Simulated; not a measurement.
# CH₂Al (quartet): PBE, r2SCAN, PBE0, B3LYP over vertical spin and charge gaps and displaced geometries, cc-pVDZ, part 2 of 3

Gaussian basis; cc-pVDZ, all electrons in the functionals. Earlier steps stand in the parts before.

## Step 16: PBE0, charge 0, quartet

in.yaml reads:

```yaml
crystal:
  periodic: [false, false, false]
  atoms:
    - {symbol: Al, position_ang: [0.000000, 0.000000, 0.527635]}
    - {symbol: C, position_ang: [0.000000, 0.000000, -1.397228]}
    - {symbol: H, position_ang: [0.000000, 1.398998, 1.262610]}
    - {symbol: H, position_ang: [0.000000, -1.398998, 1.262610]}
basis:
  gaussian: {orbitals: cc-pVDZ}
magnetization: {spin_polarized: true, initial_magnetization: 3}
hamiltonian: {xc: {name: PBE0}}
output: {forces: true, orbitals: {seedname: orbitals}}
```

Launch:

```
> dft run in.yaml --threads 1 --pin off --events-out ev --progress --plain --max-ram 2393MiB
```

Standard output:

```text
Functional definition: PBE0
  name "PBE0"
  cite "Adamo & Barone, J. Chem. Phys. 110, 6158 (1999) doi:10.1063/1.478522"
  cite "Perdew, Burke & Ernzerhof, Phys. Rev. Lett. 77, 3865 (1996) doi:10.1103/PhysRevLett.77.3865"
  parent pbe
  parameter a = 0.25
  parameter kappa = 0.804
  parameter beta = 0.06672455060314922
  exchange = (1 - a)*pbe_x(kappa = kappa, mu = beta*pi^2/3) + a*exact_x
  correlation = pbe_c(beta = beta)
399 factors; integrals over basis functions are off by at most 9.0e-4 eV
mean field evaluation 1: about -7655.2534 eV, gradient 9.8e0 eV
mean field evaluation 2: about -7655.5228 eV, gradient 7.8e0 eV
mean field evaluation 4: about -7655.9870 eV, gradient 3.4e-1 eV
mean field evaluation 8: about -7656.0234 eV, gradient 2.9e-2 eV
mean field evaluation 16: about -7656.0234 eV, gradient 3.6e-5 eV
mean field -7656.02337704 eV, -281.3536696672 hartree, gradient 3.6e-5 eV, S^2 3.752060; 0 other end points of the search recorded, 0 dependent functions left out
the calculation of the forces begins
reference -7656.02340508 eV, -281.3536706978 hartree; 12, 9 occupied and 30, 33 virtual orbitals, 399 factors
Total energy: -7656.02340508 eV, -281.3536706978 hartree
Atom 0 at     0.000000     0.000000     0.527635 Å, force     0.000000    -0.000000     0.209600 eV/Å
Atom 1 at     0.000000     0.000000    -1.397228 Å, force    -0.000000     0.000000    -0.314269 eV/Å
Atom 2 at     0.000000     1.398998     1.262610 Å, force    -0.000000     0.127070     0.052335 eV/Å
Atom 3 at     0.000000    -1.398998     1.262610 Å, force    -0.000000    -0.127070     0.052335 eV/Å
Dipole moment:    -0.000000    -0.000000     0.166774 e Å
```

It took 3.4 s on 1 thread of Intel Xeon at 2.50GHz, shared host.

From the report: ⟨S²⟩ of the determinant 3.752 (pure quartet: 3.75).

## Step 17: PBE0, charge 0, doublet

in.yaml, as its differences from that of step 16:

```diff
@@ -9,4 +9,4 @@
   gaussian: {orbitals: cc-pVDZ}
-magnetization: {spin_polarized: true, initial_magnetization: 3}
+magnetization: {spin_polarized: true, initial_magnetization: 1}
 hamiltonian: {xc: {name: PBE0}}
-output: {forces: true, orbitals: {seedname: orbitals}}
+output: {orbitals: {seedname: orbitals}}
```

Same command.

Standard output, shortened:

```text
Functional definition: PBE0
  name "PBE0"
  cite "Adamo & Barone, J. Chem. Phys. 110, 6158 (1999) doi:10.1063/1.478522"
  cite "Perdew, Burke & Ernzerhof, Phys. Rev. Lett. 77, 3865 (1996) doi:10.1103/PhysRevLett.77.3865"
  parent pbe
[...]
399 factors; integrals over basis functions are off by at most 9.0e-4 eV
[...]
mean field -7655.55649159 eV, -281.3365119433 hartree, gradient 8.2e-6 eV, S^2 1.500847; 10 other end points of the search recorded, 0 dependent functions left out
reference -7655.55651917 eV, -281.3365129569 hartree; 11, 10 occupied and 31, 32 virtual orbitals, 399 factors
Total energy: -7655.55651917 eV, -281.3365129569 hartree
```

Wall time 17 s (1 thread of Intel Xeon at 2.50GHz, shared host).

From the report: ⟨S²⟩ of the determinant 1.501 (pure doublet: 0.75). The determinant is far from a pure spin state, so its energy mixes those of several spin states (harmless only where they are near-degenerate, as at dissociation).

From charge 0, quartet: +10.8 kcal/mol.

The fields below are evaluated on a grid from the run's orbitals.

Frontier orbitals at PBE0/cc-pVDZ (alpha spin), with the share of their density that lies nearest to each atom:

```csv
orbital,energy (eV),lies on
HOMO-1,-7.58,C2 76 %; H4 15 %; Al1 9 %
HOMO,-7.36,C2 87 %; Al1 11 %
LUMO,-3.03,C2 84 %; H3 8 %; Al1 6 %
```

ELF in a plane through or near 4 of the atoms.

Ten even steps from '0' (0.00) to '9' (1.00):
```
0000000000000000000000000000
0000000000000000000000000000
0000000000000013331000000000
0000000000001589998620000000
0000000000002899999960000000
0000000000003899999993000000
0000122211113899999995000000
0003566543433589999993000000
0016788656771122698741000000
0027899335982866033200000000
0027899335982866033200000000
0016889756871122698741000000
0003577644432589999993000000
0000123211003899999995000000
0000000000003999999993000000
0000000000002899999960000000
0000000000001589998620000000
0000000000000013331000000000
0000000000000000000000000000
0000000000000000000000000000
```
The map spans 8.8 Å across and 8.0 Å up, centred on the molecule. Atoms in the plane (x, y in Å): Al1 (0.1, 0.0), C2 (-1.8, 0.0), H3 (0.8, 1.4), H4 (0.8, -1.4).

On the surface of density 0.002 e/bohr³ the electrostatic potential runs from -0.95 V near C2 to 3.05 V near Al1.

The spin density lies nearest to C2 84 %; Al1 8 %.

## Step 18: PBE0, charge 0, sextet

in.yaml, as its differences from that of step 17:

```diff
@@ -9,4 +9,4 @@
   gaussian: {orbitals: cc-pVDZ}
-magnetization: {spin_polarized: true, initial_magnetization: 1}
+magnetization: {spin_polarized: true, initial_magnetization: 5}
 hamiltonian: {xc: {name: PBE0}}
-output: {orbitals: {seedname: orbitals}}
+output: {forces: true, orbitals: {seedname: orbitals}}
```

Same command.

Standard output:

```text
Functional definition: PBE0
  name "PBE0"
  cite "Adamo & Barone, J. Chem. Phys. 110, 6158 (1999) doi:10.1063/1.478522"
  cite "Perdew, Burke & Ernzerhof, Phys. Rev. Lett. 77, 3865 (1996) doi:10.1103/PhysRevLett.77.3865"
  parent pbe
  parameter a = 0.25
  parameter kappa = 0.804
  parameter beta = 0.06672455060314922
  exchange = (1 - a)*pbe_x(kappa = kappa, mu = beta*pi^2/3) + a*exact_x
  correlation = pbe_c(beta = beta)
399 factors; integrals over basis functions are off by at most 9.0e-4 eV
mean field evaluation 1: about -7649.2947 eV, gradient 1.2e1 eV
mean field evaluation 2: about -7649.5406 eV, gradient 1.0e1 eV
mean field evaluation 4: about -7650.3203 eV, gradient 7.6e-1 eV
mean field evaluation 8: about -7650.3860 eV, gradient 9.2e-2 eV
mean field evaluation 16: about -7650.3862 eV, gradient 3.8e-5 eV
mean field -7650.38620616 eV, -281.1465074585 hartree, gradient 8.8e-6 eV, S^2 8.760685; 0 other end points of the search recorded, 0 dependent functions left out
the calculation of the forces begins
reference -7650.38623965 eV, -281.1465086889 hartree; 13, 8 occupied and 29, 34 virtual orbitals, 399 factors
Total energy: -7650.38623965 eV, -281.1465086889 hartree
Atom 0 at     0.000000     0.000000     0.527635 Å, force     0.000000     0.000000    -1.229794 eV/Å
Atom 1 at     0.000000     0.000000    -1.397228 Å, force    -0.000000    -0.000000    -1.202437 eV/Å
Atom 2 at     0.000000     1.398998     1.262610 Å, force    -0.000000     0.788409     1.216115 eV/Å
Atom 3 at     0.000000    -1.398998     1.262610 Å, force    -0.000000    -0.788409     1.216115 eV/Å
Dipole moment:     0.000000     0.000000     0.430539 e Å
```

Wall time 3.1 s (1 thread of Intel Xeon at 2.50GHz, shared host).

From the report: ⟨S²⟩ of the determinant 8.761 (pure sextet: 8.75).

From charge 0, quartet: +130.0 kcal/mol.

The fields below are evaluated on a grid from the run's orbitals.

Frontier orbitals at PBE0/cc-pVDZ (alpha spin), with the share of their density that lies nearest to each atom:

```csv
orbital,energy (eV),lies on
HOMO,-3.60,"Al1 48 %; C2 19 %; H3, H4 about 16 % each"
LUMO,-0.47,"Al1 42 %; H3, H4 about 25 % each; C2 8 %"
```

ELF in a plane through or near 4 of the atoms.

Ten even steps from '0' (0.00) to '9' (1.00):
```
0000000000000000000000000000
0000000000000000000000000000
0000000000000000000000000000
0000000000000025764200000000
0000000000000168998620000000
0000001111000389999960000000
0000123554310399999971000000
0001246777641159999850000000
0002467777870131576410000000
0002567334872866022100000000
0002567234872866022100000000
0002467777870231576410000000
0001246777641158999850000000
0000123554310399999971000000
0000001111000389999960000000
0000000000000158998620000000
0000000000000025764200000000
0000000000000000000000000000
0000000000000000000000000000
0000000000000000000000000000
```
The map spans 8.8 Å across and 8.0 Å up, centred on the molecule. Atoms in the plane (x, y in Å): Al1 (0.1, 0.0), C2 (-1.8, 0.0), H3 (0.8, 1.4), H4 (0.8, -1.4).

On the surface of density 0.002 e/bohr³ the electrostatic potential runs from -0.65 V near C2 to 1.61 V near H4.

The spin density lies nearest to C2 56 %; Al1 16 %; H3, H4 about 14 % each.

## Step 19: PBE0, charge 1, triplet

in.yaml, as its differences from that of step 18:

```diff
@@ -9,4 +9,5 @@
   gaussian: {orbitals: cc-pVDZ}
-magnetization: {spin_polarized: true, initial_magnetization: 5}
+total_charge: 1
+magnetization: {spin_polarized: true, initial_magnetization: 2}
 hamiltonian: {xc: {name: PBE0}}
-output: {forces: true, orbitals: {seedname: orbitals}}
+output: {orbitals: {seedname: orbitals}}
```

Same command.

Standard output, shortened:

```text
Functional definition: PBE0
  name "PBE0"
  cite "Adamo & Barone, J. Chem. Phys. 110, 6158 (1999) doi:10.1063/1.478522"
  cite "Perdew, Burke & Ernzerhof, Phys. Rev. Lett. 77, 3865 (1996) doi:10.1103/PhysRevLett.77.3865"
  parent pbe
[...]
399 factors; integrals over basis functions are off by at most 9.0e-4 eV
[...]
mean field -7646.33351951 eV, -280.9975739708 hartree, gradient 1.3e-5 eV, S^2 2.072571; 4 other end points of the search recorded, 0 dependent functions left out
reference -7646.33354800 eV, -280.9975750180 hartree; 11, 9 occupied and 31, 33 virtual orbitals, 399 factors
Total energy: -7646.33354800 eV, -280.9975750180 hartree
```

Run time: 4.7 s. Hardware: 1 thread of Intel Xeon at 2.50GHz, shared host.

From the report: ⟨S²⟩ of the determinant 2.073 (pure triplet: 2.00).

From charge 0, quartet: +223.5 kcal/mol.

## Step 20: PBE0, charge 1, quintet

in.yaml, as its differences from that of step 19:

```diff
@@ -10,3 +10,3 @@
 total_charge: 1
-magnetization: {spin_polarized: true, initial_magnetization: 2}
+magnetization: {spin_polarized: true, initial_magnetization: 4}
 hamiltonian: {xc: {name: PBE0}}
```

Same command.

Standard output, shortened:

```text
Functional definition: PBE0
  name "PBE0"
  cite "Adamo & Barone, J. Chem. Phys. 110, 6158 (1999) doi:10.1063/1.478522"
  cite "Perdew, Burke & Ernzerhof, Phys. Rev. Lett. 77, 3865 (1996) doi:10.1103/PhysRevLett.77.3865"
  parent pbe
[...]
399 factors; integrals over basis functions are off by at most 9.0e-4 eV
[...]
mean field -7644.69414501 eV, -280.9373280692 hartree, gradient 6.3e-5 eV, S^2 6.021644; 0 other end points of the search recorded, 0 dependent functions left out
reference -7644.69417495 eV, -280.9373291696 hartree; 12, 8 occupied and 30, 34 virtual orbitals, 399 factors
Total energy: -7644.69417495 eV, -280.9373291696 hartree
```

It took 2.6 s on 1 thread of Intel Xeon at 2.50GHz, shared host.

From the report: ⟨S²⟩ of the determinant 6.022 (pure quintet: 6.00).

From charge 0, quartet: +261.3 kcal/mol.

## Step 21: PBE0, displaced geometry v1

in.yaml reads:

```yaml
crystal:
  periodic: [false, false, false]
  atoms:
    - {symbol: Al, position_ang: [0.000453, 0.004150, 0.532812]}
    - {symbol: C, position_ang: [-0.000380, -0.011993, -1.403204]}
    - {symbol: H, position_ang: [0.047584, 1.446315, 1.214021]}
    - {symbol: H, position_ang: [-0.055193, -1.414495, 1.243823]}
basis:
  gaussian: {orbitals: cc-pVDZ}
magnetization: {spin_polarized: true, initial_magnetization: 3}
hamiltonian: {xc: {name: PBE0}}
output: {orbitals: {seedname: orbitals}}
```

Same command.

Standard output, shortened:

```text
Functional definition: PBE0
  name "PBE0"
  cite "Adamo & Barone, J. Chem. Phys. 110, 6158 (1999) doi:10.1063/1.478522"
  cite "Perdew, Burke & Ernzerhof, Phys. Rev. Lett. 77, 3865 (1996) doi:10.1103/PhysRevLett.77.3865"
  parent pbe
[...]
399 factors; integrals over basis functions are off by at most 8.9e-4 eV
[...]
mean field -7656.02352288 eV, -281.3536750267 hartree, gradient 3.9e-5 eV, S^2 3.752045; 0 other end points of the search recorded, 0 dependent functions left out
reference -7656.02355078 eV, -281.3536760520 hartree; 12, 9 occupied and 30, 33 virtual orbitals, 399 factors
Total energy: -7656.02355078 eV, -281.3536760520 hartree
```

Wall time 4.7 s (1 thread of Intel Xeon at 2.50GHz, shared host).

From the report: ⟨S²⟩ of the determinant 3.752 (pure quartet: 3.75).

From charge 0, quartet: 0.0 kcal/mol.

## Step 22: PBE0, displaced geometry v2

in.yaml reads:

```yaml
crystal:
  periodic: [false, false, false]
  atoms:
    - {symbol: Al, position_ang: [0.050585, 0.000088, 0.523624]}
    - {symbol: C, position_ang: [-0.114289, 0.008462, -1.389645]}
    - {symbol: H, position_ang: [-0.037669, 1.375036, 1.262013]}
    - {symbol: H, position_ang: [0.045440, -1.478229, 1.280226]}
basis:
  gaussian: {orbitals: cc-pVDZ}
magnetization: {spin_polarized: true, initial_magnetization: 3}
hamiltonian: {xc: {name: PBE0}}
output: {forces: true, orbitals: {seedname: orbitals}}
```

Same command.

Standard output:

```text
Functional definition: PBE0
  name "PBE0"
  cite "Adamo & Barone, J. Chem. Phys. 110, 6158 (1999) doi:10.1063/1.478522"
  cite "Perdew, Burke & Ernzerhof, Phys. Rev. Lett. 77, 3865 (1996) doi:10.1103/PhysRevLett.77.3865"
  parent pbe
  parameter a = 0.25
  parameter kappa = 0.804
  parameter beta = 0.06672455060314922
  exchange = (1 - a)*pbe_x(kappa = kappa, mu = beta*pi^2/3) + a*exact_x
  correlation = pbe_c(beta = beta)
399 factors; integrals over basis functions are off by at most 9.5e-4 eV
mean field evaluation 1: about -7655.1791 eV, gradient 9.9e0 eV
mean field evaluation 2: about -7655.4282 eV, gradient 8.2e0 eV
mean field evaluation 4: about -7655.9398 eV, gradient 3.5e-1 eV
mean field evaluation 8: about -7655.9760 eV, gradient 3.3e-2 eV
mean field evaluation 16: about -7655.9760 eV, gradient 4.7e-5 eV
mean field -7655.97603402 eV, -281.3519298432 hartree, gradient 4.7e-5 eV, S^2 3.752132; 0 other end points of the search recorded, 0 dependent functions left out
the calculation of the forces begins
reference -7655.97606193 eV, -281.3519308691 hartree; 12, 9 occupied and 30, 33 virtual orbitals, 399 factors
Total energy: -7655.97606193 eV, -281.3519308691 hartree
Atom 0 at     0.050585     0.000088     0.523624 Å, force    -0.271350    -1.031346     0.566474 eV/Å
Atom 1 at    -0.114289     0.008462    -1.389645 Å, force     0.058012    -0.003202    -0.378871 eV/Å
Atom 2 at    -0.037669     1.375036     1.262013 Å, force     0.099166     0.326707     0.178306 eV/Å
Atom 3 at     0.045440    -1.478229     1.280226 Å, force     0.114172     0.707841    -0.365909 eV/Å
Dipole moment:     0.073865     0.031200     0.153274 e Å
```

It took 3.4 s on 1 thread of Intel Xeon at 2.50GHz, shared host.

From the report: ⟨S²⟩ of the determinant 3.752 (pure quartet: 3.75).

From charge 0, quartet: +1.1 kcal/mol.

Orbitals, density, ELF and potential are computed afterwards from the orbital file.

Frontier orbitals at PBE0/cc-pVDZ (alpha spin), with the share of their density that lies nearest to each atom:

```csv
orbital,energy (eV),lies on
HOMO,-7.11,C2 80 %; H4 10 %; H3 8 %
LUMO,-1.35,"Al1 49 %; H3, H4 about 18 % each; C2 16 %"
```

ELF in a plane through or near 4 of the atoms.

Values, 10 rows by 14 columns:
```
0.00 0.00 0.00 0.00 0.00 0.00 0.00 0.00 0.00 0.00 0.00 0.00 0.00 0.00
0.00 0.00 0.00 0.00 0.01 0.05 0.02 0.00 0.00 0.00 0.00 0.00 0.00 0.00
0.00 0.00 0.00 0.28 0.97 1.00 0.89 0.11 0.02 0.08 0.11 0.02 0.00 0.00
0.00 0.00 0.08 0.93 1.00 1.00 0.99 0.34 0.32 0.68 0.74 0.45 0.10 0.00
0.00 0.00 0.03 0.74 0.99 0.99 0.20 0.09 0.80 0.43 0.38 0.75 0.30 0.01
0.00 0.00 0.00 0.04 0.22 0.25 0.70 0.83 0.61 0.77 0.63 0.75 0.31 0.01
0.00 0.00 0.00 0.03 0.72 0.99 0.95 0.64 0.21 0.44 0.59 0.39 0.09 0.00
0.00 0.00 0.00 0.07 0.99 1.00 1.00 1.00 0.17 0.02 0.03 0.01 0.00 0.00
0.00 0.00 0.00 0.00 0.28 0.87 0.98 0.82 0.07 0.00 0.00 0.00 0.00 0.00
0.00 0.00 0.00 0.00 0.00 0.00 0.00 0.00 0.00 0.00 0.00 0.00 0.00 0.00
```
The map spans 8.8 Å across and 8.3 Å up, centred on the molecule. Atoms in the plane (x, y in Å): Al1 (-0.1, 0.0), C2 (1.8, 0.3), H3 (-0.6, -1.5), H4 (-1.1, 1.3).

On the surface of density 0.002 e/bohr³ the electrostatic potential runs from -0.37 V near C2 to 3.08 V near Al1.

The spin density lies nearest to C2 88 %; Al1 7 %.

## Step 23: B3LYP, charge 0, quartet

in.yaml reads:

```yaml
crystal:
  periodic: [false, false, false]
  atoms:
    - {symbol: Al, position_ang: [0.000000, 0.000000, 0.527635]}
    - {symbol: C, position_ang: [0.000000, 0.000000, -1.397228]}
    - {symbol: H, position_ang: [0.000000, 1.398998, 1.262610]}
    - {symbol: H, position_ang: [0.000000, -1.398998, 1.262610]}
basis:
  gaussian: {orbitals: cc-pVDZ}
magnetization: {spin_polarized: true, initial_magnetization: 3}
hamiltonian: {xc: {name: B3LYP}}
```

Same command.

Standard output, shortened:

```text
Functional definition: B3LYP
  name "B3LYP"
  cite "Stephens, Devlin, Chabalowski & Frisch, J. Phys. Chem. 98, 11623 (1994) doi:10.1021/j100096a001"
  cite "Becke, Phys. Rev. A 38, 3098 (1988) doi:10.1103/PhysRevA.38.3098"
  cite "Lee, Yang & Parr, Phys. Rev. B 37, 785 (1988) doi:10.1103/PhysRevB.37.785"
  cite "Vosko, Wilk & Nusair, Can. J. Phys. 58, 1200 (1980) doi:10.1139/p80-159"
[...]
399 factors; integrals over basis functions are off by at most 9.0e-4 eV
[...]
mean field -7661.13030401 eV, -281.5413457718 hartree, gradient 5.9e-5 eV, S^2 3.752763; 0 other end points of the search recorded, 0 dependent functions left out
reference -7661.13052218 eV, -281.5413537895 hartree; 12, 9 occupied and 30, 33 virtual orbitals, 399 factors
Total energy: -7661.13052218 eV, -281.5413537895 hartree
```

Wall time 3.2 s (1 thread of Intel Xeon at 2.50GHz, shared host).

From the report: ⟨S²⟩ of the determinant 3.753 (pure quartet: 3.75).

## Step 24: B3LYP, charge 0, doublet

in.yaml, as its differences from that of step 23:

```diff
@@ -9,3 +9,3 @@
   gaussian: {orbitals: cc-pVDZ}
-magnetization: {spin_polarized: true, initial_magnetization: 3}
+magnetization: {spin_polarized: true, initial_magnetization: 1}
 hamiltonian: {xc: {name: B3LYP}}
```

The command is unchanged.

Standard output, shortened:

```text
Functional definition: B3LYP
  name "B3LYP"
  cite "Stephens, Devlin, Chabalowski & Frisch, J. Phys. Chem. 98, 11623 (1994) doi:10.1021/j100096a001"
  cite "Becke, Phys. Rev. A 38, 3098 (1988) doi:10.1103/PhysRevA.38.3098"
  cite "Lee, Yang & Parr, Phys. Rev. B 37, 785 (1988) doi:10.1103/PhysRevB.37.785"
  cite "Vosko, Wilk & Nusair, Can. J. Phys. 58, 1200 (1980) doi:10.1139/p80-159"
[...]
399 factors; integrals over basis functions are off by at most 9.0e-4 eV
[...]
mean field -7660.81539106 eV, -281.5297729343 hartree, gradient 1.5e-6 eV, S^2 1.440243; 8 other end points of the search recorded, 0 dependent functions left out
reference -7660.81560582 eV, -281.5297808265 hartree; 11, 10 occupied and 31, 32 virtual orbitals, 399 factors
Total energy: -7660.81560582 eV, -281.5297808265 hartree
```

Run time: 12 s. Hardware: 1 thread of Intel Xeon at 2.50GHz, shared host.

From the report: ⟨S²⟩ of the determinant 1.440 (pure doublet: 0.75). The determinant is far from a pure spin state, so its energy mixes those of several spin states (harmless only where they are near-degenerate, as at dissociation).

From charge 0, quartet: +7.3 kcal/mol.

## Step 25: B3LYP, charge 0, sextet

in.yaml, as its differences from that of step 24:

```diff
@@ -9,3 +9,3 @@
   gaussian: {orbitals: cc-pVDZ}
-magnetization: {spin_polarized: true, initial_magnetization: 1}
+magnetization: {spin_polarized: true, initial_magnetization: 5}
 hamiltonian: {xc: {name: B3LYP}}
```

The command is unchanged.

Standard output, shortened:

```text
Functional definition: B3LYP
  name "B3LYP"
  cite "Stephens, Devlin, Chabalowski & Frisch, J. Phys. Chem. 98, 11623 (1994) doi:10.1021/j100096a001"
  cite "Becke, Phys. Rev. A 38, 3098 (1988) doi:10.1103/PhysRevA.38.3098"
  cite "Lee, Yang & Parr, Phys. Rev. B 37, 785 (1988) doi:10.1103/PhysRevB.37.785"
  cite "Vosko, Wilk & Nusair, Can. J. Phys. 58, 1200 (1980) doi:10.1139/p80-159"
[...]
399 factors; integrals over basis functions are off by at most 9.0e-4 eV
[...]
mean field -7655.32135757 eV, -281.3278709277 hartree, gradient 3.9e-5 eV, S^2 8.760423; 0 other end points of the search recorded, 0 dependent functions left out
reference -7655.32159305 eV, -281.3278795811 hartree; 13, 8 occupied and 29, 34 virtual orbitals, 399 factors
Total energy: -7655.32159305 eV, -281.3278795811 hartree
```

Run time: 2.4 s. Hardware: 1 thread of Intel Xeon at 2.50GHz, shared host.

From the report: ⟨S²⟩ of the determinant 8.760 (pure sextet: 8.75).

From charge 0, quartet: +134.0 kcal/mol.

## Step 26: B3LYP, charge 1, triplet

in.yaml, as its differences from that of step 25:

```diff
@@ -9,3 +9,4 @@
   gaussian: {orbitals: cc-pVDZ}
-magnetization: {spin_polarized: true, initial_magnetization: 5}
+total_charge: 1
+magnetization: {spin_polarized: true, initial_magnetization: 2}
 hamiltonian: {xc: {name: B3LYP}}
```

The command is unchanged.

Standard output, shortened:

```text
Functional definition: B3LYP
  name "B3LYP"
  cite "Stephens, Devlin, Chabalowski & Frisch, J. Phys. Chem. 98, 11623 (1994) doi:10.1021/j100096a001"
  cite "Becke, Phys. Rev. A 38, 3098 (1988) doi:10.1103/PhysRevA.38.3098"
  cite "Lee, Yang & Parr, Phys. Rev. B 37, 785 (1988) doi:10.1103/PhysRevB.37.785"
  cite "Vosko, Wilk & Nusair, Can. J. Phys. 58, 1200 (1980) doi:10.1139/p80-159"
[...]
399 factors; integrals over basis functions are off by at most 9.0e-4 eV
[...]
mean field -7651.58369547 eV, -281.1905143789 hartree, gradient 1.1e-5 eV, S^2 2.041258; 4 other end points of the search recorded, 0 dependent functions left out
reference -7651.58391685 eV, -281.1905225145 hartree; 11, 9 occupied and 31, 33 virtual orbitals, 399 factors
Total energy: -7651.58391685 eV, -281.1905225145 hartree
```

Run time: 5.5 s. Hardware: 1 thread of Intel Xeon at 2.50GHz, shared host.

From the report: ⟨S²⟩ of the determinant 2.041 (pure triplet: 2.00).

From charge 0, quartet: +220.1 kcal/mol.

(Part 2 of 3 ends here.)
